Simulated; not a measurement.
Mo (bcc (W type), Im-3m) is relaxed with PBEsol in a plane-wave PAW code. What lattice parameters of the conventional cell result?

a = 3.129 Å.

Measured, for comparison: a (Å) 3.141 [static lattice; 0 K; as given in Daniel Mejia-Rodriguez, S. B. Trickey, Physical review. B. (2018), arXiv:1807.09216] against 3.129. The calculation is for a static lattice.

The cell was relaxed with PBEsol under the symmetry of its start. No spin polarisation was allowed.

Potentials: the later of the program's two PAW sets.
